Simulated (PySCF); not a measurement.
# C2H5F: NMR shifts at several levels of theory, part 1 of 2

How much do the NMR shifts of C2H5F (`CCF`) depend on the level of theory, and what does each level cost?

Programs: PySCF 2.14.0, with density-fitted response routines of our own. Each step states its level of theory. These are calculated values for one molecule in the gas phase, unless marked as measured. Atoms count from 0, in the outputs and in this text.

**Experimental background.**

Pretsch, Buehlmann, Badertscher, Structure Determination of Organic Compounds, 4th ed. (2009) reports, for a solution: ¹³C shift of C1 against TMS 80.1 ppm; ¹³C shift of C0 against TMS 15.8 ppm; ¹H shift of H6, H7 against TMS 4.55 ppm; ¹H shift of H3, H4, H5 against TMS 1.35 ppm.

G. Saielli, R. Bini, A. Bagno, Computational 19F NMR. 2. Organic compounds, RSC Adv. 2014, ESI (exp. from Berger-Braun-Kalinowski 1994 and Everett 1995) reports: ¹⁹F shift of F2 against CFCl3 (phase not stated) -211.5 ppm.

How close the calculation comes is told below.

### 1 The molecule as given

8 atoms, charge 0, multiplicity 1; geometry from: MMFF94s.

Bonds of the start (Å): C0–C1 1.51, C1–F2 1.36, C0–H3 1.09, C0–H4 1.09, C0–H5 1.09, C1–H6 1.09, C1–H7 1.09.

### 2 Optimising the geometry at PBE0-D3(BJ)/def2-SVP

Job settings and geometry (Å):

```
{"job": {"xc": "PBE0", "basis": "def2-SVP", "d3": "d3bj", "grid": 1, "kind": "geom"}, "charge": 0, "multiplicity": 1}
C      0.758655     0.089604     0.052849
C     -0.730498    -0.154085    -0.006342
F     -1.306946     0.833938    -0.740283
H      1.259829    -0.687114     0.636889
H      1.182860     0.103502    -0.955833
H      0.967645     1.063658     0.505756
H     -1.174608    -0.139204     0.992602
H     -0.956936    -1.110299    -0.485638
```

On the command line:

```sh
OMP_NUM_THREADS=1 python probes_run.py task.json out
```

The driver reads the jobs from task.json and runs them one after another.

The log of the run:

```text
step   0  E = -178.73078676  max force = 0.012239
step   1  E = -178.73137208  max force = 0.001592
step   2  E = -178.73140376  max force = 0.000359
step   3  E = -178.73140610  max force = 0.000104
optimisation converged
```

Run time: 7.4 s. Hardware: 1 thread, shared host.

The steps of the relaxation:

```
step  energy from step 0 (eV)  largest force component (eV/Å)
   0                   0.0000                          0.6294
   1                  -0.0159                          0.0819
   2                  -0.0168                          0.0185
   3                  -0.0169                          0.0053
```

Close pairs (by a distance rule), those that changed most:

```
 bond  before (Å)  after (Å)  change (Å)
C1–F2       1.359      1.374      +0.015
C1–H7       1.093      1.104      +0.011
C1–H6       1.093      1.104      +0.011
C0–H3       1.093      1.100      +0.007
C0–H4       1.094      1.100      +0.006
C0–H5       1.094      1.100      +0.006
C0–C1       1.510      1.506      -0.004
```

The end geometry stands in the next job.

```
                         at the end point                 value
  point group (found at 0.08 Å tolerance)                    Cs
rotational constants (GHz, main isotopes)  36.569, 9.442, 8.294
                        dipole moment (D)                  1.77
```

### 3 Nuclear shieldings: WP04/pcSseg-2

Job settings and geometry (Å):

```
{"job": {"kind": "nmr", "xc": "WP04", "basis": "pcSseg-2", "pop": false}, "charge": 0, "multiplicity": 1}
C      0.761585     0.078709     0.055251
C     -0.728775    -0.128283    -0.018786
F     -1.314255     0.875874    -0.751974
H      1.233529    -0.721865     0.644621
H      1.205202     0.074717    -0.951414
H      0.996407     1.042670     0.530422
H     -1.180644    -0.128036     0.988710
H     -0.972734    -1.092991    -0.497507
```

Level: GIAO WP04/pcSseg-2 NMR shielding, non-relativistic, gas phase.

The log of the run:

```text
coarse grid: 6360 points
cycle   1  E = -182.8687402921  dE =  7.314e-02  |g| = 8.002e-01  |ddm| = 1.600e+00
cycle   2  E = -182.7276009203  dE =  1.411e-01  |g| = 1.247e+00  |ddm| = 1.134e+00
cycle   3  E = -182.9697912788  dE = -2.422e-01  |g| = 1.281e-01  |ddm| = 8.080e-01
cycle   4  E = -182.9725923922  dE = -2.801e-03  |g| = 4.458e-02  |ddm| = 8.159e-02
cycle   5  E = -182.9730507554  dE = -4.584e-04  |g| = 5.883e-03  |ddm| = 2.755e-02
cycle   6  E = -182.9730569832  dE = -6.228e-06  |g| = 8.705e-04  |ddm| = 3.818e-03
final grid: 60880 points
cycle   7  E = -182.9748503541  dE = -9.778e-05  |g| = 8.388e-03  |ddm| = 3.480e-02
cycle   8  E = -182.9748346821  dE =  1.567e-05  |g| = 1.274e-02  |ddm| = 9.400e-03
cycle   9  E = -182.9748641114  dE = -2.943e-05  |g| = 1.140e-03  |ddm| = 5.588e-03
cycle  10  E = -182.9748642945  dE = -1.831e-07  |g| = 4.649e-04  |ddm| = 8.709e-04
cycle  11  E = -182.9748643347  dE = -4.019e-08  |g| = 4.796e-05  |ddm| = 2.656e-04
cycle  12  E = -182.9748643351  dE = -3.507e-10  |g| = 1.125e-05  |ddm| = 2.879e-05
converged SCF energy = -182.9748643351

GIAO shielding tensors (ppm)
atom      isotropic    diamagn.    paramagn.     s11        s22        s33       span
  0 C      152.717     242.134     -89.416    136.954    152.080    169.119     32.165
  1 C       86.595     237.144    -150.549     44.952     65.889    148.945    103.993
  2 F      404.847     470.583     -65.736    385.455    389.855    439.232     53.777
  3 H       30.665      29.959       0.707     27.693     28.052     36.251      8.557
  4 H       30.183      29.787       0.396     27.193     28.487     34.870      7.678
  5 H       30.185      29.786       0.399     27.196     28.490     34.868      7.672
  6 H       27.332      29.080      -1.748     23.501     27.606     30.889      7.388
  7 H       27.330      29.075      -1.745     23.506     27.603     30.882      7.376
```

Run time: 13 s. Hardware: 1 thread, shared host.

Shifts follow as δ = σ(reference) − σ, with reference shieldings (ppm) from runs at the same level and on the same kind of geometry: ¹H TMS 31.61, ¹³C TMS 172.1, ¹⁹F CFCl3 177.3. The references are single molecules in the gas phase, so shifts against H2O, NH3, PH3, H3PO4 or CFCl3 are not on the usual liquid scales and can be off by tens of ppm. Atoms listed in one row are averaged.

```
     atoms                         environment  σ (ppm)  δ (ppm)    measured
        C1                 sp3 CH2 bonded to F     86.6     85.5    80.1 [a]
        C0                       methyl carbon    152.7     19.4    15.8 [a]
    H6, H7  hydrogen on an sp3 CH2 bonded to F    27.33     4.28    4.55 [a]
H3, H4, H5         hydrogen on a methyl carbon    30.34     1.27    1.35 [a]
        F2           fluorine on an sp3 carbon    404.8   -227.5  -211.5 [b]
```

Sources of the measured values: [a] solution, not stated per compound (mostly CDCl3 or CCl4); Pretsch, Buehlmann, Badertscher, Structure Determination of Organic Compounds, 4th ed. (2009), against TMS; [b] G. Saielli, R. Bini, A. Bagno, Computational 19F NMR. 2. Organic compounds, RSC Adv. 2014, ESI (exp. from Berger-Braun-Kalinowski 1994 and Everett 1995), against CFCl3.

### 4 Shielding tensors: B97-2/pcSseg-2

Same as in step 3 but for these lines:

```diff
@@ -1,2 +1,2 @@
-{"job": {"kind": "nmr", "xc": "WP04", "basis": "pcSseg-2", "pop": false}, "charge": 0, "multiplicity": 1}
+{"job": {"kind": "nmr", "xc": "B97-2", "basis": "pcSseg-2", "pop": false}, "charge": 0, "multiplicity": 1}
 C      0.761585     0.078709     0.055251
```

Level: GIAO B97-2/pcSseg-2 NMR shielding, non-relativistic, gas phase.

The log of the run:

```text
coarse grid: 6360 points
cycle   1  E = -179.0355467767  dE =  8.219e-02  |g| = 5.108e-01  |ddm| = 1.645e+00
cycle   2  E = -178.9954066235  dE =  4.014e-02  |g| = 7.402e-01  |ddm| = 6.937e-01
cycle   3  E = -179.0794374078  dE = -8.403e-02  |g| = 6.428e-02  |ddm| = 4.352e-01
cycle   4  E = -179.0801120388  dE = -6.746e-04  |g| = 2.514e-02  |ddm| = 4.083e-02
cycle   5  E = -179.0802529191  dE = -1.409e-04  |g| = 3.270e-03  |ddm| = 1.527e-02
cycle   6  E = -179.0802548159  dE = -1.897e-06  |g| = 2.658e-04  |ddm| = 2.200e-03
final grid: 60880 points
cycle   7  E = -179.0782808054  dE = -7.057e-05  |g| = 4.928e-03  |ddm| = 2.914e-02
cycle   8  E = -179.0782784862  dE =  2.319e-06  |g| = 6.246e-03  |ddm| = 5.546e-03
cycle   9  E = -179.0782841905  dE = -5.704e-06  |g| = 6.246e-04  |ddm| = 3.303e-03
cycle  10  E = -179.0782842415  dE = -5.097e-08  |g| = 2.618e-04  |ddm| = 3.820e-04
cycle  11  E = -179.0782842578  dE = -1.631e-08  |g| = 2.642e-05  |ddm| = 1.595e-04
cycle  12  E = -179.0782842579  dE = -1.100e-10  |g| = 3.504e-06  |ddm| = 1.658e-05
converged SCF energy = -179.0782842579

GIAO shielding tensors (ppm)
atom      isotropic    diamagn.    paramagn.     s11        s22        s33       span
  0 C      164.749     242.998     -78.249    148.375    164.613    181.258     32.882
  1 C      100.968     236.989    -136.021     61.141     79.967    161.794    100.653
  2 F      408.533     467.399     -58.866    379.989    396.385    449.224     69.235
  3 H       30.407      29.584       0.823     27.236     27.642     36.343      9.107
  4 H       29.959      29.513       0.446     26.775     28.097     35.004      8.230
  5 H       29.961      29.512       0.449     26.780     28.100     35.002      8.223
  6 H       26.964      28.819      -1.855     22.878     27.294     30.719      7.841
  7 H       26.962      28.814      -1.852     22.884     27.290     30.712      7.829
```

It took 14 s on 1 thread, shared host.

In short: δ C1 82.5, C0 18.7, F2 -231.1, H6 4.40, H3 1.25 ppm (means over like atoms).

### 5 Nuclear shieldings: BHandHLYP/pcSseg-2

Same as in step 4 but for these lines:

```diff
@@ -1,2 +1,2 @@
-{"job": {"kind": "nmr", "xc": "B97-2", "basis": "pcSseg-2", "pop": false}, "charge": 0, "multiplicity": 1}
+{"job": {"kind": "nmr", "xc": "BHandHLYP", "basis": "pcSseg-2", "pop": false}, "charge": 0, "multiplicity": 1}
 C      0.761585     0.078709     0.055251
```

With the program's defaults for keys left out, this is: GIAO BHandHLYP/pcSseg-2 NMR shielding, non-relativistic, gas phase.

The log of the run:

```text
coarse grid: 6360 points
cycle   1  E = -179.0042876492  dE =  1.268e-01  |g| = 4.793e-01  |ddm| = 1.621e+00
cycle   2  E = -179.0043347989  dE = -4.715e-05  |g| = 5.281e-01  |ddm| = 4.535e-01
cycle   3  E = -179.0441588304  dE = -3.982e-02  |g| = 3.852e-02  |ddm| = 2.348e-01
cycle   4  E = -179.0443724223  dE = -2.136e-04  |g| = 1.660e-02  |ddm| = 2.279e-02
cycle   5  E = -179.0444335648  dE = -6.114e-05  |g| = 3.436e-03  |ddm| = 1.211e-02
cycle   6  E = -179.0444361778  dE = -2.613e-06  |g| = 2.699e-04  |ddm| = 2.027e-03
final grid: 60880 points
cycle   7  E = -179.0456638322  dE = -2.432e-05  |g| = 2.787e-03  |ddm| = 1.729e-02
cycle   8  E = -179.0456639643  dE = -1.321e-07  |g| = 2.764e-03  |ddm| = 2.449e-03
cycle   9  E = -179.0456652952  dE = -1.331e-06  |g| = 2.725e-04  |ddm| = 1.208e-03
cycle  10  E = -179.0456653028  dE = -7.617e-09  |g| = 1.368e-04  |ddm| = 2.053e-04
cycle  11  E = -179.0456653063  dE = -3.478e-09  |g| = 8.624e-06  |ddm| = 7.751e-05
cycle  12  E = -179.0456653063  dE = -1.376e-11  |g| = 1.305e-06  |ddm| = 7.560e-06
converged SCF energy = -179.0456653063

GIAO shielding tensors (ppm)
atom      isotropic    diamagn.    paramagn.     s11        s22        s33       span
  0 C      165.431     239.755     -74.323    148.388    165.966    181.941     33.553
  1 C      103.529     234.244    -130.715     64.757     82.879    162.949     98.192
  2 F      419.057     467.446     -48.389    389.977    407.958    459.236     69.259
  3 H       30.488      29.471       1.016     27.268     27.647     36.549      9.281
  4 H       29.978      29.337       0.641     26.700     28.079     35.155      8.455
  5 H       29.980      29.336       0.644     26.705     28.082     35.153      8.449
  6 H       27.148      28.776      -1.628     23.095     27.414     30.935      7.840
  7 H       27.146      28.772      -1.626     23.100     27.409     30.928      7.828
```

Wall time 14 s (1 thread, shared host).

In short: δ C1 80.7, C0 18.8, F2 -217.0, H6 4.30, H3 1.30 ppm (means over like atoms).

### 6 Nuclear shieldings: CAM-B3LYP/pcSseg-2

Same as in step 5 but for these lines:

```diff
@@ -1,2 +1,2 @@
-{"job": {"kind": "nmr", "xc": "BHandHLYP", "basis": "pcSseg-2", "pop": false}, "charge": 0, "multiplicity": 1}
+{"job": {"kind": "nmr", "xc": "CAM-B3LYP", "basis": "pcSseg-2", "pop": false}, "charge": 0, "multiplicity": 1}
 C      0.761585     0.078709     0.055251
```

With the program's defaults for keys left out, this is: GIAO CAM-B3LYP/pcSseg-2 NMR shielding, non-relativistic, gas phase.

The log of the run:

```text
coarse grid: 6360 points
cycle   1  E = -179.0251262593  dE =  1.288e-01  |g| = 5.033e-01  |ddm| = 1.624e+00
cycle   2  E = -179.0101851701  dE =  1.494e-02  |g| = 6.392e-01  |ddm| = 5.216e-01
cycle   3  E = -179.0670378978  dE = -5.685e-02  |g| = 4.420e-02  |ddm| = 2.811e-01
cycle   4  E = -179.0673175555  dE = -2.797e-04  |g| = 1.784e-02  |ddm| = 2.551e-02
cycle   5  E = -179.0673859238  dE = -6.837e-05  |g| = 3.718e-03  |ddm| = 1.276e-02
cycle   6  E = -179.0673889362  dE = -3.012e-06  |g| = 2.562e-04  |ddm| = 2.425e-03
final grid: 60880 points
cycle   7  E = -179.0688444225  dE = -4.271e-05  |g| = 3.871e-03  |ddm| = 1.829e-02
cycle   8  E = -179.0688440491  dE =  3.735e-07  |g| = 4.333e-03  |ddm| = 3.402e-03
cycle   9  E = -179.0688471421  dE = -3.093e-06  |g| = 4.589e-04  |ddm| = 1.786e-03
cycle  10  E = -179.0688471655  dE = -2.345e-08  |g| = 2.067e-04  |ddm| = 3.371e-04
cycle  11  E = -179.0688471735  dE = -7.968e-09  |g| = 1.569e-05  |ddm| = 1.162e-04
cycle  12  E = -179.0688471736  dE = -4.172e-11  |g| = 2.280e-06  |ddm| = 1.373e-05
converged SCF energy = -179.0688471736

GIAO shielding tensors (ppm)
atom      isotropic    diamagn.    paramagn.     s11        s22        s33       span
  0 C      163.645     239.394     -75.749    145.607    163.983    181.345     35.738
  1 C       98.458     233.639    -135.181     57.586     76.016    161.772    104.186
  2 F      411.968     467.328     -55.360    381.356    399.050    455.497     74.141
  3 H       30.346      29.391       0.956     27.175     27.565     36.299      9.124
  4 H       29.864      29.282       0.582     26.665     28.006     34.922      8.257
  5 H       29.867      29.281       0.586     26.671     28.009     34.920      8.249
  6 H       26.884      28.667      -1.783     22.804     27.251     30.596      7.791
  7 H       26.882      28.663      -1.781     22.810     27.247     30.589      7.779
```

Run time: 17 s. Hardware: 1 thread, shared host.

In short: δ C1 84.1, C0 18.9, F2 -226.0, H6 4.45, H3 1.31 ppm (means over like atoms).

### 7 Nuclear shieldings: wB97X-D/pcSseg-2

Same as in step 6 but for these lines:

```diff
@@ -1,2 +1,2 @@
-{"job": {"kind": "nmr", "xc": "CAM-B3LYP", "basis": "pcSseg-2", "pop": false}, "charge": 0, "multiplicity": 1}
+{"job": {"kind": "nmr", "xc": "wB97X-D", "basis": "pcSseg-2", "pop": false}, "charge": 0, "multiplicity": 1}
 C      0.761585     0.078709     0.055251
```

With the program's defaults for keys left out, this is: GIAO wB97X-D/pcSseg-2 NMR shielding, non-relativistic, gas phase.

The log of the run:

```text
coarse grid: 6360 points
cycle   1  E = -179.0400413018  dE =  1.390e-01  |g| = 5.042e-01  |ddm| = 1.643e+00
cycle   2  E = -179.0361427318  dE =  3.899e-03  |g| = 5.834e-01  |ddm| = 4.516e-01
cycle   3  E = -179.0825505789  dE = -4.641e-02  |g| = 3.718e-02  |ddm| = 2.266e-01
cycle   4  E = -179.0827603350  dE = -2.098e-04  |g| = 1.431e-02  |ddm| = 2.236e-02
cycle   5  E = -179.0828048099  dE = -4.447e-05  |g| = 3.415e-03  |ddm| = 1.134e-02
cycle   6  E = -179.0828074918  dE = -2.682e-06  |g| = 3.395e-04  |ddm| = 2.405e-03
final grid: 60880 points
cycle   7  E = -179.0841196380  dE = -1.435e-04  |g| = 9.340e-03  |ddm| = 3.547e-02
cycle   8  E = -179.0841166979  dE =  2.940e-06  |g| = 1.093e-02  |ddm| = 8.130e-03
cycle   9  E = -179.0841327911  dE = -1.609e-05  |g| = 3.804e-04  |ddm| = 3.760e-03
cycle  10  E = -179.0841328174  dE = -2.628e-08  |g| = 2.224e-04  |ddm| = 4.880e-04
cycle  11  E = -179.0841328291  dE = -1.166e-08  |g| = 3.064e-05  |ddm| = 1.451e-04
cycle  12  E = -179.0841328294  dE = -3.071e-10  |g| = 5.787e-06  |ddm| = 4.047e-05
converged SCF energy = -179.0841328294

GIAO shielding tensors (ppm)
atom      isotropic    diamagn.    paramagn.     s11        s22        s33       span
  0 C      165.830     242.504     -76.674    148.951    166.102    182.439     33.488
  1 C      101.786     236.709    -134.923     61.477     80.044    163.837    102.360
  2 F      413.797     466.415     -52.619    384.012    402.212    455.166     71.154
  3 H       30.421      29.518       0.903     27.177     27.599     36.488      9.311
  4 H       29.944      29.440       0.504     26.681     28.050     35.100      8.419
  5 H       29.946      29.439       0.507     26.686     28.053     35.099      8.413
  6 H       26.998      28.788      -1.790     22.915     27.298     30.780      7.865
  7 H       26.996      28.783      -1.787     22.921     27.295     30.774      7.853
```

Run time: 16 s. Hardware: 1 thread, shared host.

In short: δ C1 82.6, C0 18.6, F2 -227.4, H6 4.36, H3 1.25 ppm (means over like atoms).

### 8 Shielding tensors: LC-wPBE/pcSseg-2

Same as in step 7 but for these lines:

```diff
@@ -1,2 +1,2 @@
-{"job": {"kind": "nmr", "xc": "wB97X-D", "basis": "pcSseg-2", "pop": false}, "charge": 0, "multiplicity": 1}
+{"job": {"kind": "nmr", "xc": "LC-wPBE", "basis": "pcSseg-2", "pop": false}, "charge": 0, "multiplicity": 1}
 C      0.761585     0.078709     0.055251
```

With the program's defaults for keys left out, this is: GIAO LC-wPBE/pcSseg-2 NMR shielding, non-relativistic, gas phase.

The log of the run:

```text
coarse grid: 6360 points
cycle   1  E = -178.9900780859  dE =  1.743e-01  |g| = 5.179e-01  |ddm| = 1.623e+00
cycle   2  E = -178.9924115534  dE = -2.333e-03  |g| = 5.743e-01  |ddm| = 4.336e-01
cycle   3  E = -179.0364085339  dE = -4.400e-02  |g| = 3.737e-02  |ddm| = 2.092e-01
cycle   4  E = -179.0366486276  dE = -2.401e-04  |g| = 1.335e-02  |ddm| = 2.546e-02
cycle   5  E = -179.0366895544  dE = -4.093e-05  |g| = 3.679e-03  |ddm| = 1.262e-02
cycle   6  E = -179.0366927087  dE = -3.154e-06  |g| = 4.342e-04  |ddm| = 2.682e-03
final grid: 60880 points
cycle   7  E = -179.0386379982  dE = -9.205e-05  |g| = 8.165e-03  |ddm| = 2.621e-02
cycle   8  E = -179.0386372733  dE =  7.249e-07  |g| = 9.071e-03  |ddm| = 5.953e-03
cycle   9  E = -179.0386483066  dE = -1.103e-05  |g| = 4.171e-04  |ddm| = 2.968e-03
cycle  10  E = -179.0386483383  dE = -3.177e-08  |g| = 2.082e-04  |ddm| = 4.656e-04
cycle  11  E = -179.0386483482  dE = -9.878e-09  |g| = 2.613e-05  |ddm| = 1.180e-04
cycle  12  E = -179.0386483485  dE = -2.452e-10  |g| = 5.048e-06  |ddm| = 4.270e-05
converged SCF energy = -179.0386483485

GIAO shielding tensors (ppm)
atom      isotropic    diamagn.    paramagn.     s11        s22        s33       span
  0 C      169.740     240.603     -70.863    152.500    170.478    186.242     33.742
  1 C      104.908     235.220    -130.312     63.686     81.592    169.447    105.761
  2 F      420.930     466.055     -45.125    388.621    411.658    462.509     73.888
  3 H       30.387      29.436       0.951     27.000     27.432     36.728      9.728
  4 H       29.885      29.366       0.519     26.492     27.899     35.264      8.772
  5 H       29.887      29.365       0.522     26.497     27.903     35.262      8.765
  6 H       26.930      28.801      -1.871     22.797     27.176     30.818      8.021
  7 H       26.929      28.797      -1.869     22.802     27.172     30.812      8.009
```

It took 22 s on 1 thread, shared host.

This run: δ C1 83.4, C0 18.6, F2 -217.3, H6 4.39, H3 1.26 ppm (means over like atoms).

### 9 Nuclear shieldings: PBE0/STO-3G

Same as in step 8 but for these lines:

```diff
@@ -1,2 +1,2 @@
-{"job": {"kind": "nmr", "xc": "LC-wPBE", "basis": "pcSseg-2", "pop": false}, "charge": 0, "multiplicity": 1}
+{"job": {"kind": "nmr", "xc": "PBE0", "basis": "STO-3G", "pop": true}, "charge": 0, "multiplicity": 1}
 C      0.761585     0.078709     0.055251
```

With the program's defaults for keys left out, this is: GIAO PBE0/STO-3G NMR shielding, non-relativistic, gas phase.

The log of the run:

```text
coarse grid: 6360 points
cycle   1  E = -176.4572344146  dE =  1.180e-01  |g| = 3.424e-01  |ddm| = 3.151e+00
cycle   2  E = -176.4717105484  dE = -1.448e-02  |g| = 3.221e-01  |ddm| = 9.748e-01
cycle   3  E = -176.5039756990  dE = -3.227e-02  |g| = 1.945e-02  |ddm| = 4.333e-01
cycle   4  E = -176.5041042105  dE = -1.285e-04  |g| = 5.845e-03  |ddm| = 3.839e-02
cycle   5  E = -176.5041148003  dE = -1.059e-05  |g| = 1.116e-03  |ddm| = 8.651e-03
cycle   6  E = -176.5041151926  dE = -3.923e-07  |g| = 8.583e-05  |ddm| = 1.603e-03
final grid: 60880 points
cycle   7  E = -176.4863979550  dE = -4.304e-06  |g| = 3.645e-03  |ddm| = 1.059e-02
cycle   8  E = -176.4863988259  dE = -8.709e-07  |g| = 3.237e-03  |ddm| = 8.694e-03
cycle   9  E = -176.4864020336  dE = -3.208e-06  |g| = 7.839e-05  |ddm| = 4.115e-03
cycle  10  E = -176.4864020355  dE = -1.912e-09  |g| = 1.632e-05  |ddm| = 1.251e-04
cycle  11  E = -176.4864020356  dE = -8.157e-11  |g| = 3.430e-06  |ddm| = 2.605e-05
converged SCF energy = -176.4864020356

GIAO shielding tensors (ppm)
atom      isotropic    diamagn.    paramagn.     s11        s22        s33       span
  0 C      217.144     245.107     -27.963    211.559    212.375    227.499     15.941
  1 C      176.979     247.003     -70.024    149.512    162.162    219.263     69.750
  2 F      452.062     453.277      -1.215    411.010    471.161    474.017     63.007
  3 H       31.847      30.136       1.711     27.331     28.636     39.574     12.243
  4 H       31.678      30.143       1.535     27.058     28.870     39.106     12.048
  5 H       31.679      30.143       1.536     27.056     28.876     39.105     12.049
  6 H       30.628      30.137       0.491     26.544     28.677     36.663     10.119
  7 H       30.627      30.133       0.493     26.545     28.675     36.661     10.116
```

Run time: 1.6 s. Hardware: 1 thread, shared host.

This run: δ C1 57.7, C0 17.5, F2 -147.7, H6 1.98, H3 0.87 ppm (means over like atoms).

(Continued in part 2 of 2.)
